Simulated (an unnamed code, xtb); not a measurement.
**Loss of NH3: CH6N2 → CH3N + NH3**

Species: CH6N2 (methylhydrazine) `CNN`, singlet; CH3N (methanimine) `C=N`, singlet; NH3 (ammonia) `N`, singlet. 

Shapes, held fixed at every level: PBE0-D4/def2-TZVP. Flexible molecules stand in one conformer, not always the lowest. Programs: unnamed code, xtb 6.7.1. The zero-point and thermal change to 298 K, harmonic and unscaled (PBE0-D4/def2-TZVP), is -12.5 kJ/mol.

**The experiment to reproduce.** Tabulated heats of formation (Active Thermochemical Tables, CRC Handbook of Chemistry and Physics): CH6N2 +94.7 (CRC); CH3N +88.7 (ATcT); NH3 -45.6 (ATcT) kJ/mol, which give ΔH(298 K) = -51.6 kJ/mol.

```json
{"level": "GFN0-xTB", "kind": "semi-empirical", "ΔH (kJ/mol)": "+22.5", "computed − measured": "+74.0", "core time (all species)": "–"}
{"level": "r2SCAN-D4/def2-TZVPP", "kind": "meta-GGA", "ΔH (kJ/mol)": "-41.1", "computed − measured": "+10.4", "core time (all species)": "13 s"}
{"level": "PBE0-D4/def2-TZVPP", "kind": "global hybrid", "ΔH (kJ/mol)": "-28.6", "computed − measured": "+22.9", "core time (all species)": "6.5 s"}
{"level": "r2SCAN0-D4/def2-TZVPP", "kind": "global hybrid", "ΔH (kJ/mol)": "-33.2", "computed − measured": "+18.3", "core time (all species)": "12 s"}
{"level": "B2PLYP/def2-TZVPP", "kind": "double hybrid", "ΔH (kJ/mol)": "-57.2", "computed − measured": "-5.7", "core time (all species)": "11 s"}
{"level": "MP2/def2-TZVPP", "kind": "perturbation theory", "ΔH (kJ/mol)": "-52.8", "computed − measured": "-1.2", "core time (all species)": "–"}
{"level": "CCSD/def2-SVP", "kind": "coupled cluster or CI", "ΔH (kJ/mol)": "-42.4", "computed − measured": "+9.2", "core time (all species)": "–"}
{"level": "CCSD(T)/def2-TZVPP", "kind": "coupled cluster or CI", "ΔH (kJ/mol)": "-56.6", "computed − measured": "-5.0", "core time (all species)": "72 s"}
{"level": "CCSD(T)/CBS estimate", "kind": "coupled cluster or CI", "ΔH (kJ/mol)": "-53.6", "computed − measured": "-2.1", "core time (all species)": "2.6 min"}
```

Nearest: MP2/def2-TZVPP (-1.2); farthest: GFN0-xTB (+74.0). 5 of 9 levels lie within 10 kJ/mol. The wrong sign comes from GFN0-xTB. The CBS estimate extrapolates MP2 from def2-TZVPP and def2-QZVPP and adds CCSD(T) − MP2 in the triple-zeta set, cores frozen. Core time is wall time times threads, on shared x86 and Arm servers, and rough.

Cost: wall time, on various AMD EPYC and Intel Xeon processors (where recorded): PBE0-D4/def2-TZVPP single point in the unnamed code (3 runs, 4 to 9 atoms), 0.46 to 1.9 s each on 2 threads; r2SCAN-D4/def2-TZVPP single point in the unnamed code (3 runs, 4 to 9 atoms), 1.4 to 3.3 s each on 2 threads; PBE0-D4/def2-TZVP vibrational analysis in the unnamed code (3 runs, 4 to 9 atoms), 7.5 to 61 s each on 2 threads. The times give a sense of scale, and aren't a controlled comparison. Some hosts were shared with other jobs. The unnamed code was a development build.
